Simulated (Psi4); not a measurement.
**wB97M-V/cc-pVTZ run of OF2 (oxygen difluoride)**

Aim: the vertical ionisation energy of OF2 (oxygen difluoride) at wB97M-V/cc-pVTZ, from 2 runs. 

The results are computed with Psi4 1.11.

2 further runs of the same task are left out: 2 set aside as unsound or not needed.

**What was measured.**

NIST CCCBDB quotes, for the gas: dipole moment 0.3 D.

How close the calculation comes is told below.

## 1. Starting point

OF2: 3 atoms, total charge 0, spin state singlet. SMILES: `FOF`. The shape is that of a PBE0-D4/def2-TZVP optimisation.

Bond lengths: F1–O2 1.381 Å, O2–F3 1.381 Å. Angles: F1–O2–F3 103.9°.

## 2. A single-point energy at wB97M-V/cc-pVTZ

Contents of calc.inp:

```
memory 2200 MB

molecule geom {
  0 1
  F      0.953290    -0.339960     0.488270
  O      0.000520     0.563910     0.062040
  F     -0.953810    -0.223960    -0.550310
  symmetry c1
}

set {
  puream               true
  e_convergence        1e-09
  d_convergence        1e-08
  scf_type             pk
  dft_radial_points    99
  dft_spherical_points 590
}

energy("wb97m-v/cc-pVTZ")
```

The run is started by

```console
$ psi4 -n 1 calc.inp calc.out
```

calc.out (excerpt; [...] marks lines left out):

```text
[...]
  Running in c1 symmetry.
[...]
  Nuclear repulsion =   74.899326329014286
[...]
  Multiplicity = 1
[...]
  Nalpha       = 13
  Nbeta        = 13
[...]
    Number of basis functions: 90
[...]
   @RKS iter   1:  -274.64855739131934   -4.96422e-01   4.48877e-03 DIIS/ADIIS
[...]
   @RKS iter  11:  -274.70096354734653   -4.20641e-12   4.53912e-09 DIIS
[...]
    Orbital Energies [Eh]
    ---------------------
    Doubly Occupied:
       1A    -24.983838     2A    -24.983834     3A    -19.554980
       4A     -1.488652     5A     -1.371036     6A     -1.071235
       7A     -0.731407     8A     -0.690953     9A     -0.672552
      10A     -0.576548    11A     -0.554719    12A     -0.553386
      13A     -0.444732
[...]
  @RKS Final Energy:  -274.70096354734653
   => Energetics <=
    Nuclear Repulsion Energy =             74.8993263290142863
    One-Electron Energy =                -530.3032685173207028
    Two-Electron Energy =                 202.1742906442140963
    DFT Exchange-Correlation Energy =     -21.5805596169962506
    Empirical Dispersion Energy =           0.0000000000000000
    VV10 Nonlocal Energy =                  0.1092476137420113
    Total Energy =                       -274.7009635473465323
[...]
 Multipole Moments:
 ------------------------------------------------------------------------------------
     Multipole            Electronic (a.u.)      Nuclear  (a.u.)        Total (a.u.)
 ------------------------------------------------------------------------------------
 L = 1.  Multiply by 2.5417464519 to convert [e a0] to [Debye]
 Dipole X            :         -0.0199031            0.0256463            0.0057431
 Dipole Y            :         -0.3710699            0.4778271            0.1067573
 Dipole Z            :         -0.0000000           -0.0000000           -0.0000000
 Magnitude           :                                                    0.1069116
[...]
```

Run time: 83 s. Hardware: 1 thread of Intel Xeon at 2.50GHz (Skylake/Cascade Lake), shared host; peak memory 1.4 GiB.

## 3. The doublet cation at the same level

Contents of calc.inp:

```
memory 2200 MB

molecule geom {
  1 2
  F      0.953290    -0.339960     0.488270
  O      0.000520     0.563910     0.062040
  F     -0.953810    -0.223960    -0.550310
  symmetry c1
}

set basis cc-pVTZ
set reference uks
set puream true
set e_convergence 1e-09
set d_convergence 1e-08
set scf_type pk
set dft_radial_points 99
set dft_spherical_points 590
set maxiter 100

E, wfn = energy("wb97m-v", return_wfn=True)
print_variables()
```

The run is started by

```console
$ psi4 -i calc.inp -o calc.out -n 1
```

calc.out (excerpt; [...] marks lines left out):

```text
[...]
  Running in c1 symmetry.
[...]
  Nuclear repulsion =   74.899326329014286
[...]
  Multiplicity = 2
[...]
  Nalpha       = 13
  Nbeta        = 12
[...]
    Number of basis functions: 90
[...]
   @UKS iter   1:  -274.04050691822766    1.11629e-01   7.62475e-03 ADIIS/DIIS
[...]
   @UKS iter  15:  -274.21911620689337   -2.95586e-12   6.76297e-09 DIIS
[...]
   @S^2 Observed:                7.548579681E-01
[...]
    Orbital Energies [Eh]
    ---------------------
    Alpha Occupied:
       1A    -25.408493     2A    -25.408488     3A    -20.061796
       4A     -1.906214     5A     -1.767323     6A     -1.498026
       7A     -1.135011     8A     -1.107721     9A     -1.096587
      10A     -0.973272    11A     -0.945134    12A     -0.934263
      13A     -0.892309
    Alpha Virtual:
      14A     -0.383184    15A     -0.350938    16A      0.284076
      17A      0.286133    18A      0.292667    19A      0.437787
      20A      0.482070    21A      0.508846    22A      0.536054
      23A      0.543255    24A      0.575402    25A      0.667699
[...]
  @UKS Final Energy:  -274.21911620689337
   => Energetics <=
    Nuclear Repulsion Energy =             74.8993263290142863
    One-Electron Energy =                -519.7904900012363214
    Two-Electron Energy =                 191.8368240378474923
    DFT Exchange-Correlation Energy =     -21.2708101335571165
    Empirical Dispersion Energy =           0.0000000000000000
    VV10 Nonlocal Energy =                  0.1060335610382502
    Total Energy =                       -274.2191162068933750
[...]
 Multipole Moments:
 ------------------------------------------------------------------------------------
     Multipole            Electronic (a.u.)      Nuclear  (a.u.)        Total (a.u.)
 ------------------------------------------------------------------------------------
 L = 1.  Multiply by 2.5417464519 to convert [e a0] to [Debye]
 Dipole X            :         -0.0095253            0.0256463            0.0161210
 Dipole Y            :         -0.1777250            0.4778271            0.3001021
 Dipole Z            :         -0.0000000           -0.0000000           -0.0000000
 Magnitude           :                                                    0.3005348
[...]
```

Run time: 2.1 min. Hardware: 1 thread of Intel Xeon at 2.50GHz (Skylake/Cascade Lake), shared host; peak memory 1.4 GiB.

## 4. What came out

Level: wB97M-V/cc-pVTZ.

| quantity | value |
| --- | --- |
| singlet OF2: total energy | -274.70096 Eh |
| singlet OF2: dipole moment | 0.27 D |
| singlet OF2: HOMO energy | -12.10 eV |
| singlet OF2: LUMO energy | 0.90 eV |
| singlet OF2: HOMO–LUMO gap | 13.00 eV |
| doublet cation: total energy | -274.21912 Eh |
| doublet cation: HOMO energy (highest over α and β) | -24.28 eV |
| doublet cation: LUMO energy (lowest over α and β) | -14.10 eV |
| doublet cation: ⟨S²⟩ | 0.755 |
| vertical ionisation energy (to the doublet cation) | 13.112 eV |

Removing an electron at fixed nuclei costs 13.11 eV (302 kcal/mol). −ε(HOMO) before ionisation, 12.10 eV, is 1.01 eV below this ionisation energy. At wB97M-V/cc-pVTZ: Experiment gives 0.30 D for the dipole moment (NIST CCCBDB), so the computed value is 0.03 D (9 %) too low.
